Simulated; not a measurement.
# BH₂− (triplet): HSE06, B2PLYP over a scan of the distance B1–H2, aug-cc-pVDZ

How well do these functionals follow the top wave-function level for BH₂− (triplet) over a scan of the distance B1–H2?

The runs use an electronic-structure code, Gaussian basis; aug-cc-pVDZ, all electrons in the functionals, frozen cores in the correlation of double hybrids and RPA.

The runs, in order: HSE06, B2PLYP, at 0.989 Å; 1.098 Å; 1.209 Å; 1.360 Å; 1.497 Å; 1.664 Å; 1.919 Å; 2.264 Å; 2.654 Å; 3.342 Å; 4.205 Å.

## Step 1: What is computed

The geometry derives from a PBE0/def2-TZVPD stationary point (not a proven minimum). One bond is set to the value named and the two fragments are kept rigid.

3 atoms, charge -1, spin multiplicity 3.

Atoms are counted from 1 here; the program's logs count them from 0.

Bond lengths: B1–H2 1.209 Å, B1–H3 1.209 Å. Angles: H2–B1–H3 128.9°.

Coordinates:

```xyz
3
BH2
B     0.00000   -0.08189    0.00000
H     0.00000    0.43919   -1.09107
H     0.00000    0.43919    1.09107
```

No dispersion term is added. HSE06 is the plane-wave form.

The geometry shown and the zero of energy belong to the point 1.209 Å. The yardstick, FCI, and other wave-function levels (R restricted, U unrestricted, valence and pair active spaces) come from earlier runs.

## Step 2: HSE06, 0.989 Å

in.yaml reads:

```yaml
crystal:
  periodic: [false, false, false]
  atoms:
    - {symbol: B, position_ang: [0.000000, -0.074440, -0.015608]}
    - {symbol: H, position_ang: [0.000000, 0.351782, -0.908052]}
    - {symbol: H, position_ang: [0.000000, 0.446644, 1.075465]}
basis:
  gaussian: {orbitals: aug-cc-pVDZ}
total_charge: -1
magnetization: {spin_polarized: true, initial_magnetization: 2}
hamiltonian: {xc: {name: HSE06}}
```

Command:

```sh
dft run in.yaml --threads 1 --pin off --events-out ev --progress --plain --max-ram 4096MiB --backend cpu
```

Standard output:

```text
Functional definition: HSE06
  name "HSE06"
  cite "Heyd, Scuseria & Ernzerhof, J. Chem. Phys. 118, 8207 (2003) doi:10.1063/1.1564060"
  cite "Krukau, Vydrov, Izmaylov & Scuseria, J. Chem. Phys. 125, 224106 (2006) doi:10.1063/1.2404663"
  cite "Heyd & Scuseria, J. Chem. Phys. 120, 7274 (2004) doi:10.1063/1.1668634"
  cite "Ernzerhof & Perdew, J. Chem. Phys. 109, 3313 (1998) doi:10.1063/1.476928"
  cite "Perdew, Burke & Ernzerhof, Phys. Rev. Lett. 77, 3865 (1996) doi:10.1103/PhysRevLett.77.3865"
  parent pbe
  parameter a = 0.25
  parameter omega = 0.11/bohr
  # The whole range is PBE's own exchange, as in plane waves. The composition of these papers is wPBEh.
  exchange = pbe_x - a*pbe_x_sr(omega) + a*exact_x_sr(omega)
  correlation = pbe_c
329 factors; their error is unknown
86 factors; integrals over basis functions are off by at most 3.0e-6 eV
mean field evaluation 1: about -703.5722 eV, gradient 5.9e0 eV
mean field evaluation 2: about -703.4818 eV, gradient 6.2e0 eV
mean field evaluation 4: about -703.9119 eV, gradient 2.7e-1 eV
mean field evaluation 8: about -703.9104 eV, gradient 3.4e-3 eV
mean field evaluation 16: about -702.2055 eV, gradient 6.6e0 eV
mean field evaluation 32: about -702.8286 eV, gradient 1.0e0 eV
mean field -703.91043377 eV, -25.8682313133 hartree, gradient 6.3e-5 eV, S^2 2.004041; 6 other end points of the search recorded, 0 dependent functions left out
reference -703.91047467 eV, -25.8682328163 hartree; 5, 3 occupied and 36, 38 virtual orbitals, 329 factors
Total energy: -703.91047467 eV, -25.8682328163 hartree
```

It took 1.4 s on 1 thread of AMD EPYC 7R13, shared host.

From the report: ⟨S²⟩ of the determinant 2.004 (pure triplet: 2.00).

## Step 3: HSE06, 1.098 Å

in.yaml reads:

```yaml
crystal:
  periodic: [false, false, false]
  atoms:
    - {symbol: B, position_ang: [0.000000, -0.078131, -0.007879]}
    - {symbol: H, position_ang: [0.000000, 0.395065, -0.998682]}
    - {symbol: H, position_ang: [0.000000, 0.442953, 1.083194]}
basis:
  gaussian: {orbitals: aug-cc-pVDZ}
total_charge: -1
magnetization: {spin_polarized: true, initial_magnetization: 2}
hamiltonian: {xc: {name: HSE06}}
```

Same command.

Standard output, shortened:

```text
Functional definition: HSE06
  name "HSE06"
  cite "Heyd, Scuseria & Ernzerhof, J. Chem. Phys. 118, 8207 (2003) doi:10.1063/1.1564060"
  cite "Krukau, Vydrov, Izmaylov & Scuseria, J. Chem. Phys. 125, 224106 (2006) doi:10.1063/1.2404663"
  cite "Heyd & Scuseria, J. Chem. Phys. 120, 7274 (2004) doi:10.1063/1.1668634"
  cite "Ernzerhof & Perdew, J. Chem. Phys. 109, 3313 (1998) doi:10.1063/1.476928"
  cite "Perdew, Burke & Ernzerhof, Phys. Rev. Lett. 77, 3865 (1996) doi:10.1103/PhysRevLett.77.3865"
  parent pbe
[...]
  # The whole range is PBE's own exchange, as in plane waves. The composition of these papers is wPBEh.
[...]
329 factors; their error is unknown
87 factors; integrals over basis functions are off by at most 3.0e-6 eV
[...]
mean field -704.57218843 eV, -25.8925503486 hartree, gradient 6.6e-5 eV, S^2 2.004272; 6 other end points of the search recorded, 0 dependent functions left out
reference -704.57223098 eV, -25.8925519125 hartree; 5, 3 occupied and 36, 38 virtual orbitals, 329 factors
Total energy: -704.57223098 eV, -25.8925519125 hartree
```

Wall time 1.4 s (1 thread of AMD EPYC 7R13, shared host).

From the report: ⟨S²⟩ of the determinant 2.004 (pure triplet: 2.00).

## Step 4: HSE06, 1.209 Å

in.yaml reads:

```yaml
crystal:
  periodic: [false, false, false]
  atoms:
    - {symbol: B, position_ang: [0.000000, -0.081894, 0.000000]}
    - {symbol: H, position_ang: [0.000000, 0.439190, -1.091073]}
    - {symbol: H, position_ang: [0.000000, 0.439190, 1.091073]}
basis:
  gaussian: {orbitals: aug-cc-pVDZ}
total_charge: -1
magnetization: {spin_polarized: true, initial_magnetization: 2}
hamiltonian: {xc: {name: HSE06}}
```

Launched as before.

Standard output, shortened:

```text
Functional definition: HSE06
  name "HSE06"
  cite "Heyd, Scuseria & Ernzerhof, J. Chem. Phys. 118, 8207 (2003) doi:10.1063/1.1564060"
  cite "Krukau, Vydrov, Izmaylov & Scuseria, J. Chem. Phys. 125, 224106 (2006) doi:10.1063/1.2404663"
  cite "Heyd & Scuseria, J. Chem. Phys. 120, 7274 (2004) doi:10.1063/1.1668634"
  cite "Ernzerhof & Perdew, J. Chem. Phys. 109, 3313 (1998) doi:10.1063/1.476928"
  cite "Perdew, Burke & Ernzerhof, Phys. Rev. Lett. 77, 3865 (1996) doi:10.1103/PhysRevLett.77.3865"
  parent pbe
[...]
  # The whole range is PBE's own exchange, as in plane waves. The composition of these papers is wPBEh.
[...]
329 factors; their error is unknown
87 factors; integrals over basis functions are off by at most 3.0e-6 eV
[...]
mean field -704.75681302 eV, -25.8993351771 hartree, gradient 1.7e-5 eV, S^2 2.004549; 6 other end points of the search recorded, 0 dependent functions left out
reference -704.75685668 eV, -25.8993367815 hartree; 5, 3 occupied and 36, 38 virtual orbitals, 329 factors
Total energy: -704.75685668 eV, -25.8993367815 hartree
```

Run time: 1.4 s. Hardware: 1 thread of AMD EPYC 7R13, shared host.

From the report: ⟨S²⟩ of the determinant 2.005 (pure triplet: 2.00).

## Step 5: HSE06, 1.360 Å

in.yaml reads:

```yaml
crystal:
  periodic: [false, false, false]
  atoms:
    - {symbol: B, position_ang: [0.000000, -0.087003, 0.010699]}
    - {symbol: H, position_ang: [0.000000, 0.499104, -1.216525]}
    - {symbol: H, position_ang: [0.000000, 0.434081, 1.101772]}
basis:
  gaussian: {orbitals: aug-cc-pVDZ}
total_charge: -1
magnetization: {spin_polarized: true, initial_magnetization: 2}
hamiltonian: {xc: {name: HSE06}}
```

Launched as before.

Standard output, shortened:

```text
Functional definition: HSE06
  name "HSE06"
  cite "Heyd, Scuseria & Ernzerhof, J. Chem. Phys. 118, 8207 (2003) doi:10.1063/1.1564060"
  cite "Krukau, Vydrov, Izmaylov & Scuseria, J. Chem. Phys. 125, 224106 (2006) doi:10.1063/1.2404663"
  cite "Heyd & Scuseria, J. Chem. Phys. 120, 7274 (2004) doi:10.1063/1.1668634"
  cite "Ernzerhof & Perdew, J. Chem. Phys. 109, 3313 (1998) doi:10.1063/1.476928"
  cite "Perdew, Burke & Ernzerhof, Phys. Rev. Lett. 77, 3865 (1996) doi:10.1103/PhysRevLett.77.3865"
  parent pbe
[...]
  # The whole range is PBE's own exchange, as in plane waves. The composition of these papers is wPBEh.
[...]
329 factors; their error is unknown
87 factors; integrals over basis functions are off by at most 3.5e-6 eV
[...]
mean field -704.57970694 eV, -25.8928266487 hartree, gradient 3.5e-5 eV, S^2 2.004953; 6 other end points of the search recorded, 0 dependent functions left out
reference -704.57975113 eV, -25.8928282728 hartree; 5, 3 occupied and 36, 38 virtual orbitals, 329 factors
Total energy: -704.57975113 eV, -25.8928282728 hartree
```

Run time: 1.4 s. Hardware: 1 thread of AMD EPYC 7R13, shared host.

From the report: ⟨S²⟩ of the determinant 2.005 (pure triplet: 2.00).

From 1.209 Å: +17.1 kJ/mol.

## Step 6: HSE06, 1.497 Å

in.yaml reads:

```yaml
crystal:
  periodic: [false, false, false]
  atoms:
    - {symbol: B, position_ang: [0.000000, -0.091643, 0.020413]}
    - {symbol: H, position_ang: [0.000000, 0.553507, -1.330435]}
    - {symbol: H, position_ang: [0.000000, 0.429441, 1.111486]}
basis:
  gaussian: {orbitals: aug-cc-pVDZ}
total_charge: -1
magnetization: {spin_polarized: true, initial_magnetization: 2}
hamiltonian: {xc: {name: HSE06}}
```

Launched as before.

Standard output, shortened:

```text
Functional definition: HSE06
  name "HSE06"
  cite "Heyd, Scuseria & Ernzerhof, J. Chem. Phys. 118, 8207 (2003) doi:10.1063/1.1564060"
  cite "Krukau, Vydrov, Izmaylov & Scuseria, J. Chem. Phys. 125, 224106 (2006) doi:10.1063/1.2404663"
  cite "Heyd & Scuseria, J. Chem. Phys. 120, 7274 (2004) doi:10.1063/1.1668634"
  cite "Ernzerhof & Perdew, J. Chem. Phys. 109, 3313 (1998) doi:10.1063/1.476928"
  cite "Perdew, Burke & Ernzerhof, Phys. Rev. Lett. 77, 3865 (1996) doi:10.1103/PhysRevLett.77.3865"
  parent pbe
[...]
  # The whole range is PBE's own exchange, as in plane waves. The composition of these papers is wPBEh.
[...]
329 factors; their error is unknown
87 factors; integrals over basis functions are off by at most 3.9e-6 eV
[...]
mean field -704.21471155 eV, -25.8794133156 hartree, gradient 5.1e-5 eV, S^2 2.005274; 4 other end points of the search recorded, 0 dependent functions left out
reference -704.21475637 eV, -25.8794149625 hartree; 5, 3 occupied and 36, 38 virtual orbitals, 329 factors
Total energy: -704.21475637 eV, -25.8794149625 hartree
```

Run time: 1.4 s. Hardware: 1 thread of AMD EPYC 7R13, shared host.

From the report: ⟨S²⟩ of the determinant 2.005 (pure triplet: 2.00).

From 1.209 Å: +52.3 kJ/mol.

## Step 7: HSE06, 1.664 Å

in.yaml reads:

```yaml
crystal:
  periodic: [false, false, false]
  atoms:
    - {symbol: B, position_ang: [0.000000, -0.097298, 0.032255]}
    - {symbol: H, position_ang: [0.000000, 0.619822, -1.469289]}
    - {symbol: H, position_ang: [0.000000, 0.423786, 1.123328]}
basis:
  gaussian: {orbitals: aug-cc-pVDZ}
total_charge: -1
magnetization: {spin_polarized: true, initial_magnetization: 2}
hamiltonian: {xc: {name: HSE06}}
```

The command is unchanged.

Standard output, shortened:

```text
Functional definition: HSE06
  name "HSE06"
  cite "Heyd, Scuseria & Ernzerhof, J. Chem. Phys. 118, 8207 (2003) doi:10.1063/1.1564060"
  cite "Krukau, Vydrov, Izmaylov & Scuseria, J. Chem. Phys. 125, 224106 (2006) doi:10.1063/1.2404663"
  cite "Heyd & Scuseria, J. Chem. Phys. 120, 7274 (2004) doi:10.1063/1.1668634"
  cite "Ernzerhof & Perdew, J. Chem. Phys. 109, 3313 (1998) doi:10.1063/1.476928"
  cite "Perdew, Burke & Ernzerhof, Phys. Rev. Lett. 77, 3865 (1996) doi:10.1103/PhysRevLett.77.3865"
  parent pbe
[...]
  # The whole range is PBE's own exchange, as in plane waves. The composition of these papers is wPBEh.
[...]
329 factors; their error is unknown
87 factors; integrals over basis functions are off by at most 4.6e-6 eV
[...]
mean field -703.68379591 eV, -25.8599025258 hartree, gradient 2.8e-5 eV, S^2 2.005425; 3 other end points of the search recorded, 0 dependent functions left out
reference -703.68384136 eV, -25.8599041960 hartree; 5, 3 occupied and 36, 38 virtual orbitals, 329 factors
Total energy: -703.68384136 eV, -25.8599041960 hartree
```

Wall time 0.94 s (1 thread of AMD EPYC 7R13, shared host).

From the report: ⟨S²⟩ of the determinant 2.005 (pure triplet: 2.00).

From 1.209 Å: +103.5 kJ/mol.

## Step 8: HSE06, 1.919 Å

in.yaml reads:

```yaml
crystal:
  periodic: [false, false, false]
  atoms:
    - {symbol: B, position_ang: [0.000000, -0.105934, 0.050337]}
    - {symbol: H, position_ang: [0.000000, 0.721081, -1.681312]}
    - {symbol: H, position_ang: [0.000000, 0.415150, 1.141410]}
basis:
  gaussian: {orbitals: aug-cc-pVDZ}
total_charge: -1
magnetization: {spin_polarized: true, initial_magnetization: 2}
hamiltonian: {xc: {name: HSE06}}
```

The command is unchanged.

Standard output, shortened:

```text
Functional definition: HSE06
  name "HSE06"
  cite "Heyd, Scuseria & Ernzerhof, J. Chem. Phys. 118, 8207 (2003) doi:10.1063/1.1564060"
  cite "Krukau, Vydrov, Izmaylov & Scuseria, J. Chem. Phys. 125, 224106 (2006) doi:10.1063/1.2404663"
  cite "Heyd & Scuseria, J. Chem. Phys. 120, 7274 (2004) doi:10.1063/1.1668634"
  cite "Ernzerhof & Perdew, J. Chem. Phys. 109, 3313 (1998) doi:10.1063/1.476928"
  cite "Perdew, Burke & Ernzerhof, Phys. Rev. Lett. 77, 3865 (1996) doi:10.1103/PhysRevLett.77.3865"
  parent pbe
[...]
  # The whole range is PBE's own exchange, as in plane waves. The composition of these papers is wPBEh.
[...]
329 factors; their error is unknown
88 factors; integrals over basis functions are off by at most 3.9e-6 eV
[...]
mean field -702.90290873 eV, -25.8312054512 hartree, gradient 8.4e-5 eV, S^2 2.004774; 3 other end points of the search recorded, 0 dependent functions left out
reference -702.90295479 eV, -25.8312071439 hartree; 5, 3 occupied and 36, 38 virtual orbitals, 329 factors
Total energy: -702.90295479 eV, -25.8312071439 hartree
```

Wall time 0.97 s (1 thread of AMD EPYC 7R13, shared host).

From the report: ⟨S²⟩ of the determinant 2.005 (pure triplet: 2.00).

From 1.209 Å: +178.9 kJ/mol.

## Step 9: HSE06, 2.264 Å

in.yaml reads:

```yaml
crystal:
  periodic: [false, false, false]
  atoms:
    - {symbol: B, position_ang: [0.000000, -0.117618, 0.074800]}
    - {symbol: H, position_ang: [0.000000, 0.858080, -1.968166]}
    - {symbol: H, position_ang: [0.000000, 0.403466, 1.165873]}
basis:
  gaussian: {orbitals: aug-cc-pVDZ}
total_charge: -1
magnetization: {spin_polarized: true, initial_magnetization: 2}
hamiltonian: {xc: {name: HSE06}}
```

Launched as before.

Standard output, shortened:

```text
Functional definition: HSE06
  name "HSE06"
  cite "Heyd, Scuseria & Ernzerhof, J. Chem. Phys. 118, 8207 (2003) doi:10.1063/1.1564060"
  cite "Krukau, Vydrov, Izmaylov & Scuseria, J. Chem. Phys. 125, 224106 (2006) doi:10.1063/1.2404663"
  cite "Heyd & Scuseria, J. Chem. Phys. 120, 7274 (2004) doi:10.1063/1.1668634"
  cite "Ernzerhof & Perdew, J. Chem. Phys. 109, 3313 (1998) doi:10.1063/1.476928"
  cite "Perdew, Burke & Ernzerhof, Phys. Rev. Lett. 77, 3865 (1996) doi:10.1103/PhysRevLett.77.3865"
  parent pbe
[...]
  # The whole range is PBE's own exchange, as in plane waves. The composition of these papers is wPBEh.
[...]
329 factors; their error is unknown
88 factors; integrals over basis functions are off by at most 3.2e-6 eV
[...]
mean field -702.09130112 eV, -25.8013794216 hartree, gradient 3.1e-5 eV, S^2 2.008377; 6 other end points of the search recorded, 0 dependent functions left out
reference -702.09134751 eV, -25.8013811262 hartree; 5, 3 occupied and 36, 38 virtual orbitals, 329 factors
Total energy: -702.09134751 eV, -25.8013811262 hartree
```

It took 1.1 s on 1 thread of AMD EPYC 7R13, shared host.

From the report: ⟨S²⟩ of the determinant 2.008 (pure triplet: 2.00).

From 1.209 Å: +257.2 kJ/mol.

## Step 10: HSE06, 2.654 Å

in.yaml reads:

```yaml
crystal:
  periodic: [false, false, false]
  atoms:
    - {symbol: B, position_ang: [0.000000, -0.130825, 0.102454]}
    - {symbol: H, position_ang: [0.000000, 1.012947, -2.292436]}
    - {symbol: H, position_ang: [0.000000, 0.390259, 1.193527]}
basis:
  gaussian: {orbitals: aug-cc-pVDZ}
total_charge: -1
magnetization: {spin_polarized: true, initial_magnetization: 2}
hamiltonian: {xc: {name: HSE06}}
```

Same command.

Standard output, shortened:

```text
Functional definition: HSE06
  name "HSE06"
  cite "Heyd, Scuseria & Ernzerhof, J. Chem. Phys. 118, 8207 (2003) doi:10.1063/1.1564060"
  cite "Krukau, Vydrov, Izmaylov & Scuseria, J. Chem. Phys. 125, 224106 (2006) doi:10.1063/1.2404663"
  cite "Heyd & Scuseria, J. Chem. Phys. 120, 7274 (2004) doi:10.1063/1.1668634"
  cite "Ernzerhof & Perdew, J. Chem. Phys. 109, 3313 (1998) doi:10.1063/1.476928"
  cite "Perdew, Burke & Ernzerhof, Phys. Rev. Lett. 77, 3865 (1996) doi:10.1103/PhysRevLett.77.3865"
  parent pbe
[...]
  # The whole range is PBE's own exchange, as in plane waves. The composition of these papers is wPBEh.
[...]
329 factors; their error is unknown
88 factors; integrals over basis functions are off by at most 3.5e-6 eV
[...]
mean field -701.53851037 eV, -25.7810647363 hartree, gradient 8.8e-6 eV, S^2 2.066567; 6 other end points of the search recorded, 0 dependent functions left out
reference -701.53855735 eV, -25.7810664629 hartree; 5, 3 occupied and 36, 38 virtual orbitals, 329 factors
Total energy: -701.53855735 eV, -25.7810664629 hartree
```

Run time: 1.2 s. Hardware: 1 thread of AMD EPYC 7R13, shared host.

From the report: ⟨S²⟩ of the determinant 2.067 (pure triplet: 2.00).

From 1.209 Å: +310.5 kJ/mol.

## Step 11: HSE06, 3.342 Å

in.yaml reads:

```yaml
crystal:
  periodic: [false, false, false]
  atoms:
    - {symbol: B, position_ang: [0.000000, -0.154124, 0.151239]}
    - {symbol: H, position_ang: [0.000000, 1.286150, -2.864482]}
    - {symbol: H, position_ang: [0.000000, 0.366960, 1.242312]}
basis:
  gaussian: {orbitals: aug-cc-pVDZ}
total_charge: -1
magnetization: {spin_polarized: true, initial_magnetization: 2}
hamiltonian: {xc: {name: HSE06}}
```

Same command.

Standard output, shortened:

```text
Functional definition: HSE06
  name "HSE06"
  cite "Heyd, Scuseria & Ernzerhof, J. Chem. Phys. 118, 8207 (2003) doi:10.1063/1.1564060"
  cite "Krukau, Vydrov, Izmaylov & Scuseria, J. Chem. Phys. 125, 224106 (2006) doi:10.1063/1.2404663"
  cite "Heyd & Scuseria, J. Chem. Phys. 120, 7274 (2004) doi:10.1063/1.1668634"
  cite "Ernzerhof & Perdew, J. Chem. Phys. 109, 3313 (1998) doi:10.1063/1.476928"
  cite "Perdew, Burke & Ernzerhof, Phys. Rev. Lett. 77, 3865 (1996) doi:10.1103/PhysRevLett.77.3865"
  parent pbe
[...]
  # The whole range is PBE's own exchange, as in plane waves. The composition of these papers is wPBEh.
[...]
329 factors; their error is unknown
88 factors; integrals over basis functions are off by at most 5.2e-6 eV
[...]
mean field -701.12936807 eV, -25.7660290342 hartree, gradient 6.2e-6 eV, S^2 2.111890; 8 other end points of the search recorded, 0 dependent functions left out
reference -701.12941554 eV, -25.7660307784 hartree; 5, 3 occupied and 36, 38 virtual orbitals, 329 factors
Total energy: -701.12941554 eV, -25.7660307784 hartree
```

Wall time 1.7 s (1 thread of AMD EPYC 7R13, shared host).

From the report: ⟨S²⟩ of the determinant 2.112 (pure triplet: 2.00).

From 1.209 Å: +350.0 kJ/mol.

## Step 12: HSE06, 4.205 Å

in.yaml reads:

```yaml
crystal:
  periodic: [false, false, false]
  atoms:
    - {symbol: B, position_ang: [0.000000, -0.183350, 0.212433]}
    - {symbol: H, position_ang: [0.000000, 1.628844, -3.582033]}
    - {symbol: H, position_ang: [0.000000, 0.337734, 1.303506]}
basis:
  gaussian: {orbitals: aug-cc-pVDZ}
total_charge: -1
magnetization: {spin_polarized: true, initial_magnetization: 2}
hamiltonian: {xc: {name: HSE06}}
```

Same command.

Standard output, shortened:

```text
Functional definition: HSE06
  name "HSE06"
  cite "Heyd, Scuseria & Ernzerhof, J. Chem. Phys. 118, 8207 (2003) doi:10.1063/1.1564060"
  cite "Krukau, Vydrov, Izmaylov & Scuseria, J. Chem. Phys. 125, 224106 (2006) doi:10.1063/1.2404663"
  cite "Heyd & Scuseria, J. Chem. Phys. 120, 7274 (2004) doi:10.1063/1.1668634"
  cite "Ernzerhof & Perdew, J. Chem. Phys. 109, 3313 (1998) doi:10.1063/1.476928"
  cite "Perdew, Burke & Ernzerhof, Phys. Rev. Lett. 77, 3865 (1996) doi:10.1103/PhysRevLett.77.3865"
  parent pbe
[...]
  # The whole range is PBE's own exchange, as in plane waves. The composition of these papers is wPBEh.
[...]
329 factors; their error is unknown
88 factors; integrals over basis functions are off by at most 6.6e-6 eV
[...]
mean field -700.97230625 eV, -25.7602571185 hartree, gradient 9.4e-6 eV, S^2 2.081458; 10 other end points of the search recorded, 0 dependent functions left out
reference -700.97235601 eV, -25.7602589471 hartree; 5, 3 occupied and 36, 38 virtual orbitals, 329 factors
Total energy: -700.97235601 eV, -25.7602589471 hartree
```

It took 2.2 s on 1 thread of AMD EPYC 7R13, shared host.

From the report: ⟨S²⟩ of the determinant 2.081 (pure triplet: 2.00).

From 1.209 Å: +365.1 kJ/mol.

## Step 13: B2PLYP, 0.989 Å

in.yaml reads:

```yaml
crystal:
  periodic: [false, false, false]
  atoms:
    - {symbol: B, position_ang: [0.000000, -0.074440, -0.015608]}
    - {symbol: H, position_ang: [0.000000, 0.351782, -0.908052]}
    - {symbol: H, position_ang: [0.000000, 0.446644, 1.075465]}
basis:
  gaussian: {orbitals: aug-cc-pVDZ}
total_charge: -1
magnetization: {spin_polarized: true, initial_magnetization: 2}
hamiltonian: {xc: {name: B2PLYP}}
correlation: {electrons: outside_noble_gas}
```

The command is unchanged.

Standard output, shortened:

```text
Functional definition: B2PLYP
  name "B2PLYP"
  cite "Grimme, J. Chem. Phys. 124, 034108 (2006) doi:10.1063/1.2148954"
  cite "Becke, Phys. Rev. A 38, 3098 (1988) doi:10.1103/PhysRevA.38.3098"
  cite "Lee, Yang & Parr, Phys. Rev. B 37, 785 (1988) doi:10.1103/PhysRevB.37.785"
[...]
396 factors; integrals over basis functions are off by at most 8.1e-4 eV
[...]
mean field -703.17433786 eV, -25.8411802877 hartree, gradient 1.8e-6 eV, S^2 2.003941; 4 other end points of the search recorded, 0 dependent functions left out
1 core orbitals not correlated: weight in the atoms' cores, before any rotation towards them, 1.000 or more for the frozen orbitals, at most 0.000 for the correlated occupied ones
reference -703.17444591 eV, -25.8411842583 hartree; 4, 2 occupied and 36, 38 virtual orbitals, 396 factors
second order -2.95089592 eV of doubles, -0.00000000 eV of singles
Total energy: -703.97118781 eV, -25.8704639831 hartree
```

Wall time 0.63 s (1 thread of AMD EPYC 7R13, shared host).

From the report: ⟨S²⟩ of the determinant 2.004 (pure triplet: 2.00).

[end of part 1 of 2]
